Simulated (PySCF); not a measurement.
**A workflow on C2H4O (oxirane)**

Aim: a structure relaxation (OLYP-D4/cc-pVDZ), then vibrational wavenumbers, then a single-point energy (MP2/3-21G), then attachment energies (EOM-CCSD/STO-3G) of C2H4O (oxirane). The job is set up through a Python script.

Program for the calculation: PySCF 2.14.0.

**Experimental background.**

NIST CCCBDB quotes, for the gas: dipole moment 1.89 D.

How close the calculation comes is told below.

## (1) The molecule

The species is C2H4O (7 atoms), meant as a singlet with charge 0. As SMILES, `C1CO1`. All atoms were displaced at random from a relaxed shape. The run starts from this shape.

Bond lengths: C1–C2 1.441 Å, C1–O3 1.352 Å, C2–O3 1.383 Å, C1–H4 1.178 Å, C1–H5 1.061 Å, C2–H6 1.011 Å, C2–H7 1.181 Å. Some angles: C1–C2–O3 57.1°, C2–C1–O3 59.3°, C1–O3–C2 63.6°, C1–C2–H6 119.3°, C1–C2–H7 115.7°, O3–C2–H6 121.3°, O3–C2–H7 110.1°, C2–C1–H4 115.7°, C2–C1–H5 123.8°, O3–C1–H4 110.0°.

## (2) A geometry optimisation at OLYP-D4/cc-pVDZ (density fitting with def2-universal-jkfit) (run 1)

File run.py:

```python
# C1CO1
from pyscf import gto, dft
from pyscf.geomopt.geometric_solver import kernel as optimise

mol = gto.Mole()
mol.atom = [
    ('C', (-0.613827, -0.253300, -0.195109)),
    ('C', (0.627272, 0.197760, 0.381561)),
    ('O', (-0.336474, 1.066053, -0.099033)),
    ('H', (-0.558914, -0.596503, -1.320623)),
    ('H', (-1.388125, -0.718191, 0.361704)),
    ('H', (0.782661, 0.082803, 1.374075)),
    ('H', (1.561672, 0.187443, -0.340731)),
]
mol.verbose = 4
mol.basis = 'cc-pvdz'
mol.spin = 0
mol.charge = 0
mol.max_memory = 1860
mol.build()

calc0 = dft.RKS(mol)
calc0.xc = 'olyp'
calc0 = calc0.density_fit(auxbasis='def2-universal-jkfit')
calc0.disp = 'd4'
converged, mol_eq = optimise(calc0, maxsteps=100)
print('converged:', converged)
print(mol_eq.tostring())

calc0.reset(mol_eq)
mol = mol_eq
calc0.kernel()
etot = calc0.e_tot
print('E(%s) = %.9f' % ('OLYP', etot))
```

Command:

```
OMP_NUM_THREADS=1 python run.py
```

Output:

```text
PySCF version 2.14.0

[INPUT] num. atoms = 7
[INPUT] num. electrons = 24
[INPUT] charge = 0
[INPUT] spin (= nelec alpha-beta = 2S) = 0
[INPUT] symmetry False subgroup None
[INPUT] Mole.unit = angstrom
[INPUT] Symbol           X                Y                Z      unit          X                Y                Z       unit  Magmom
[INPUT]  1 C     -0.613827000000  -0.253300000000  -0.195109000000 AA   -1.159964917863  -0.478667627352  -0.368702574438 Bohr   0.0
[INPUT]  2 C      0.627272000000   0.197760000000   0.381561000000 AA    1.185372285608   0.373712238394   0.721045789815 Bohr   0.0
[INPUT]  3 O     -0.336474000000   1.066053000000  -0.099033000000 AA   -0.635843708037   2.014548204271  -0.187145247294 Bohr   0.0
[INPUT]  4 H     -0.558914000000  -0.596503000000  -1.320623000000 AA   -1.056194387185  -1.127227302481  -2.495615783801 Bohr   0.0
[INPUT]  5 H     -1.388125000000  -0.718191000000   0.361704000000 AA   -2.623176076662  -1.357184295128   0.683521498160 Bohr   0.0
[INPUT]  6 H      0.782661000000   0.082803000000   1.374075000000 AA    1.479014938378   0.156474992292   2.596625424612 Bohr   0.0
[INPUT]  7 H      1.561672000000   0.187443000000  -0.340731000000 AA    2.951132376402   0.354215933967  -0.643888272149 Bohr   0.0

nuclear repulsion = 77.0660821193038
number of shells = 27
number of NR pGTOs = 106
number of NR cGTOs = 62
basis = cc-pvdz
ecp = {}
Create scanner for <class 'pyscf.df.grad.rks.Gradients'>
Create scanner for <class 'pyscf.df.df_jk.DFRKS'>

maxiter                   100
----------------------------------------------------------
Custom engine selected.
Bonds will be generated from interatomic distances less than 1.20 times sum of covalent radii
21 internal coordinates being used (instead of 21 Cartesians)
Internal coordinate system (atoms numbered from 1):
Distance 1-2
Distance 1-3
Distance 1-4
Distance 1-5
Distance 2-3
Distance 2-6
Distance 2-7
Angle 2-1-3
Angle 2-1-5
Angle 3-1-4
Angle 3-1-5
Angle 4-1-5
Angle 1-2-3
Angle 1-2-7
Angle 3-2-6
Angle 6-2-7
Angle 1-3-2
Out-of-Plane 1-2-4-5
Out-of-Plane 2-1-6-7
Out-of-Plane 2-3-7-6
Dihedral 3-1-2-6
Dihedral 3-1-2-7
Dihedral 4-1-2-3
Dihedral 4-1-2-6
Dihedral 4-1-2-7
Dihedral 5-1-2-3
Dihedral 5-1-2-6
Dihedral 5-1-2-7
Dihedral 4-1-3-2
Dihedral 5-1-3-2
Dihedral 6-2-3-1
Dihedral 7-2-3-1
Translation-X 1-7
Translation-Y 1-7
Translation-Z 1-7
Rotation-A 1-7
Rotation-B 1-7
Rotation-C 1-7
> ===== Optimization Info: ====
> Job type: Energy minimization
> Maximum number of optimization cycles: 100
> Initial / maximum trust radius (Angstrom): 0.100 / 0.300
> Convergence Criteria:
> Will converge when all 5 criteria are reached:
>  |Delta-E| < 1.00e-06
>  RMS-Grad  < 3.00e-04
>  Max-Grad  < 4.50e-04
>  RMS-Disp  < 1.20e-03
>  Max-Disp  < 1.80e-03
> === End Optimization Info ===

Geometry optimization cycle 1
Cartesian coordinates (Angstrom)
 Atom        New coordinates             dX        dY        dZ
   C  -0.613827  -0.253300  -0.195109    0.000000  0.000000  0.000000
   C   0.627272   0.197760   0.381561    0.000000  0.000000  0.000000
   O  -0.336474   1.066053  -0.099033    0.000000  0.000000  0.000000
   H  -0.558914  -0.596503  -1.320623    0.000000  0.000000  0.000000
   H  -1.388125  -0.718191   0.361704    0.000000  0.000000  0.000000
   H   0.782661   0.082803   1.374075    0.000000  0.000000  0.000000
   H   1.561672   0.187443  -0.340731    0.000000 -0.000000  0.000000

WARN: Mole.unit (angstrom) is changed to Bohr

New geometry
   1 C     -0.613827000000  -0.253300000000  -0.195109000000 AA   -1.159964917863  -0.478667627352  -0.368702574438 Bohr
   2 C      0.627272000000   0.197760000000   0.381561000000 AA    1.185372285608   0.373712238394   0.721045789815 Bohr
   3 O     -0.336474000000   1.066053000000  -0.099033000000 AA   -0.635843708037   2.014548204271  -0.187145247294 Bohr
   4 H     -0.558914000000  -0.596503000000  -1.320623000000 AA   -1.056194387185  -1.127227302481  -2.495615783801 Bohr
   5 H     -1.388125000000  -0.718191000000   0.361704000000 AA   -2.623176076662  -1.357184295128   0.683521498160 Bohr
   6 H      0.782661000000   0.082803000000   1.374075000000 AA    1.479014938378   0.156474992292   2.596625424612 Bohr
   7 H      1.561672000000   0.187443000000  -0.340731000000 AA    2.951132376402   0.354215933967  -0.643888272149 Bohr

******** <class 'pyscf.scf.hf.DFRKS_Scanner'> ********
method = DFRKS_Scanner
initial guess = minao
damping factor = 0
level_shift factor = 0
DIIS = <class 'pyscf.scf.diis.CDIIS'>
diis_start_cycle = 1
diis_space = 8
diis_damp = 0
SCF conv_tol = 1e-09
SCF conv_tol_grad = None
SCF max_cycles = 50
direct_scf = False
XC library pyscf.dft.libxc version 7.0.0
    S. Lehtola, C. Steigemann, M. J.T. Oliveira, and M. A.L. Marques.,  SoftwareX 7, 1–5 (2018)
XC functionals = olyp
    N. C. Handy and A. J. Cohen.,  Mol. Phys. 99, 403 (2001)
    C. Lee, W. Yang, and R. G. Parr.,  Phys. Rev. B 37, 785 (1988)
    B. Miehlich, A. Savin, H. Stoll, and H. Preuss.,  Chem. Phys. Lett. 157, 200 (1989)
radial grids:
    Treutler-Ahlrichs [JCP 102, 346 (1995); DOI:10.1063/1.469408] (M4) radial grids

[... 34 lines left out ...]
converged SCF energy = -153.745012099218
[... 17 lines left out ...]
Step    0 : Gradient = 7.243e-02/1.098e-01 (rms/max) Energy = -153.7450120992
[... 74 lines left out ...]
converged SCF energy = -153.765104813593
[... 90 lines left out ...]
converged SCF energy = -153.766840834394
[... 88 lines left out ...]
converged SCF energy = -153.767130595526
[... 88 lines left out ...]
converged SCF energy = -153.767224485389
[... 86 lines left out ...]
converged SCF energy = -153.767235769696
[... 86 lines left out ...]
converged SCF energy = -153.767237390795
[... 39 lines left out ...]
******** <class 'pyscf.scf.hf.DFRKS_Scanner'> ********
method = DFRKS_Scanner
initial guess = minao
damping factor = 0
level_shift factor = 0
DIIS = <class 'pyscf.scf.diis.CDIIS'>
diis_start_cycle = 1
diis_space = 8
diis_damp = 0
SCF conv_tol = 1e-09
SCF conv_tol_grad = None
SCF max_cycles = 50
direct_scf = False
XC library pyscf.dft.libxc version 7.0.0
    S. Lehtola, C. Steigemann, M. J.T. Oliveira, and M. A.L. Marques.,  SoftwareX 7, 1–5 (2018)
XC functionals = olyp
    N. C. Handy and A. J. Cohen.,  Mol. Phys. 99, 403 (2001)
    C. Lee, W. Yang, and R. G. Parr.,  Phys. Rev. B 37, 785 (1988)
    B. Miehlich, A. Savin, H. Stoll, and H. Preuss.,  Chem. Phys. Lett. 157, 200 (1989)
radial grids:
    Treutler-Ahlrichs [JCP 102, 346 (1995); DOI:10.1063/1.469408] (M4) radial grids

becke partition: Becke, JCP 88, 2547 (1988); DOI:10.1063/1.454033
pruning grids: <function nwchem_prune>
grids dens level: 3
symmetrized grids: False
atomic radii adjust function: <function treutler_atomic_radii_adjust>
small_rho_cutoff = 0
Set gradient conv threshold to 3.16228e-05
tot grids = 81552
Calc dispersion correction with DFTD4.
Parameters: xc=olyp, atm=True
init E= -153.76706529135
  HOMO = -0.212669333970547  LUMO = 0.0442625154533749  gap/eV = 6.99147
cycle= 1 E= -153.767237995337  delta_E= -0.000173  |g|= 0.000831  |ddm|= 0.00381
  HOMO = -0.212496489851849  LUMO = 0.0442955978388611  gap/eV = 6.98767
cycle= 2 E= -153.767237887513  delta_E= 1.08e-07  |g|= 0.00106  |ddm|= 0.00158
  HOMO = -0.212612947157861  LUMO = 0.0442959835853682  gap/eV = 6.99085
cycle= 3 E= -153.767238113875  delta_E= -2.26e-07  |g|= 0.000335  |ddm|= 0.00104
  HOMO = -0.212581011318765  LUMO = 0.0442921660361164  gap/eV = 6.98988
cycle= 4 E= -153.767238135543  delta_E= -2.17e-08  |g|= 8.84e-05  |ddm|= 0.000272
  HOMO = -0.212585819489223  LUMO = 0.0442936340694562  gap/eV = 6.99005
cycle= 5 E= -153.76723813723  delta_E= -1.69e-09  |g|= 1.06e-05  |ddm|= 6.82e-05
  HOMO = -0.212584694776737  LUMO = 0.0442938056306774  gap/eV = 6.99002
cycle= 6 E= -153.767238137256  delta_E= -2.63e-11  |g|= 3.42e-06  |ddm|= 1.14e-05
  HOMO = -0.212585885179338  LUMO = 0.044293537899931  gap/eV = 6.99005
Extra cycle  E= -153.767238137252  delta_E= 3.44e-12  |g|= 4.84e-06  |ddm|= 8.27e-06
converged SCF energy = -153.767238137252

******** <class 'pyscf.grad.rhf.Gradients_Scanner'> for <class 'pyscf.scf.hf.DFRKS_Scanner'> ********
unit = Eh/Bohr
grid_response = False
Calc dispersion correction with DFTD4.
Parameters: xc=olyp, atm=True
--------------- DFRKS_Scanner gradients ---------------
         x                y                z
0 C    -0.0000053482    -0.0000192934     0.0000739746
1 C     0.0001189797    -0.0001598927     0.0000653061
2 O    -0.0000748128     0.0001270504    -0.0000560706
3 H     0.0000177975     0.0000378305    -0.0000039954
4 H    -0.0000170554    -0.0000255761     0.0000100106
5 H    -0.0000233318    -0.0000137092    -0.0000292178
6 H    -0.0000029948     0.0000344250    -0.0000089886
----------------------------------------------
cycle 8: E = -153.767238137  dE = -7.46457e-07  norm(grad) = 0.000283571
Step    7 : Displace = 6.178e-04/8.017e-04 (rms/max) Trust = 3.000e-01 (=) Grad = 1.072e-04/2.097e-04 (rms/max) E (change) = -153.7672381373 (-7.465e-07) Quality = 0.961
Hessian Eigenvalues: 2.17086e-02 3.34140e-02 3.97292e-02 ... 3.81159e-01 4.17930e-01 4.37720e-01
Converged! =D

converged: True
C          -0.60589571       -0.27835087       -0.27568790
C           0.65302691        0.19001526        0.32186368
O          -0.35733894        1.11722403       -0.08560875
H          -0.61274068       -0.62286756       -1.32118600
H          -1.38122172       -0.71727914        0.37094761
H           0.80351774        0.09606876        1.40823687
H           1.57219144        0.19050333       -0.28386268

******** <class 'pyscf.df.df_jk.DFRKS'> ********
method = DFRKS
initial guess = minao
damping factor = 0
level_shift factor = 0
DIIS = <class 'pyscf.scf.diis.CDIIS'>
diis_start_cycle = 1
diis_space = 8
diis_damp = 0
SCF conv_tol = 1e-09
SCF conv_tol_grad = None
SCF max_cycles = 50
direct_scf = False
XC library pyscf.dft.libxc version 7.0.0
    S. Lehtola, C. Steigemann, M. J.T. Oliveira, and M. A.L. Marques.,  SoftwareX 7, 1–5 (2018)
XC functionals = olyp
    N. C. Handy and A. J. Cohen.,  Mol. Phys. 99, 403 (2001)
    C. Lee, W. Yang, and R. G. Parr.,  Phys. Rev. B 37, 785 (1988)
    B. Miehlich, A. Savin, H. Stoll, and H. Preuss.,  Chem. Phys. Lett. 157, 200 (1989)
radial grids:
    Treutler-Ahlrichs [JCP 102, 346 (1995); DOI:10.1063/1.469408] (M4) radial grids

becke partition: Becke, JCP 88, 2547 (1988); DOI:10.1063/1.454033
pruning grids: <function nwchem_prune>
grids dens level: 3
symmetrized grids: False
atomic radii adjust function: <function treutler_atomic_radii_adjust>
small_rho_cutoff = 0
Set gradient conv threshold to 3.16228e-05
Initial guess from minao.
tot grids = 81552
Calc dispersion correction with DFTD4.
Parameters: xc=olyp, atm=True
init E= -154.00352502595
  HOMO = -0.338731929517087  LUMO = -0.00313079419241902  gap/eV = 9.13217
cycle= 1 E= -153.69381554926  delta_E= 0.31  |g|= 0.591  |ddm|= 2.44
  HOMO = -0.0545419067087516  LUMO = 0.0459773855347012  gap/eV = 2.73527
cycle= 2 E= -153.360842391708  delta_E= 0.333  |g|= 1.38  |ddm|= 2.07
  HOMO = -0.211851136087653  LUMO = 0.0501716092331432  gap/eV = 7.13000
cycle= 3 E= -153.763531008174  delta_E= -0.403  |g|= 0.12  |ddm|= 1.62
  HOMO = -0.21817705527926  LUMO = 0.0420341985750645  gap/eV = 7.08071
cycle= 4 E= -153.766288294343  delta_E= -0.00276  |g|= 0.0614  |ddm|= 0.147
  HOMO = -0.211981011382943  LUMO = 0.044197343956565  gap/eV = 6.97097
cycle= 5 E= -153.767219445406  delta_E= -0.000931  |g|= 0.00906  |ddm|= 0.0583
  HOMO = -0.212514433594943  LUMO = 0.0442610464889914  gap/eV = 6.98722
cycle= 6 E= -153.767237986253  delta_E= -1.85e-05  |g|= 0.00077  |ddm|= 0.00584
  HOMO = -0.212565867884151  LUMO = 0.0442976984361279  gap/eV = 6.98961
cycle= 7 E= -153.767238135631  delta_E= -1.49e-07  |g|= 7.42e-05  |ddm|= 0.000934
  HOMO = -0.212584050831346  LUMO = 0.0442938340513019  gap/eV = 6.99000
cycle= 8 E= -153.767238137085  delta_E= -1.45e-09  |g|= 2.59e-05  |ddm|= 0.00011
  HOMO = -0.212585153048921  LUMO = 0.0442936470752406  gap/eV = 6.99003
cycle= 9 E= -153.767238137207  delta_E= -1.22e-10  |g|= 1.41e-05  |ddm|= 3.12e-05
  HOMO = -0.212585500125586  LUMO = 0.0442937373459191  gap/eV = 6.99004
Extra cycle  E= -153.767238137105  delta_E= 1.01e-10  |g|= 2.45e-05  |ddm|= 3.17e-05
converged SCF energy = -153.767238137105
E(OLYP) = -153.767238137
```

It took 35 s on 1 thread of Arm Neoverse V1, shared host; peak memory 0.61 GiB.

Steps, from the record of the run:

| step | energy from the first frame kept (eV) | largest force (eV/Å) |
| --- | --- | --- |
| 0 | 0.0000 | 5.6477 |
| 1 | -0.5468 | 1.2230 |
| 2 | -0.5940 | 0.4791 |
| 3 | -0.6019 | 0.2500 |
| 4 | -0.6044 | 0.1034 |
| 5 | -0.6047 | 0.0472 |
| 6 | -0.6048 | 0.0241 |
| 7 | -0.6048 | 0.0108 |

After the run. Bond lengths: C1–C2 1.470 Å, C1–O3 1.430 Å, C2–O3 1.431 Å, C1–H4 1.101 Å, C1–H5 1.101 Å, C2–H6 1.101 Å, C2–H7 1.101 Å. Some angles: C1–C2–O3 59.1°, C2–C1–O3 59.1°, C1–O3–C2 61.8°, C1–C2–H6 119.4°, C1–C2–H7 119.4°, O3–C2–H6 115.7°, O3–C2–H7 115.6°, C2–C1–H4 119.4°, C2–C1–H5 119.4°, O3–C1–H4 115.6°.

[end of part 1 of 3]
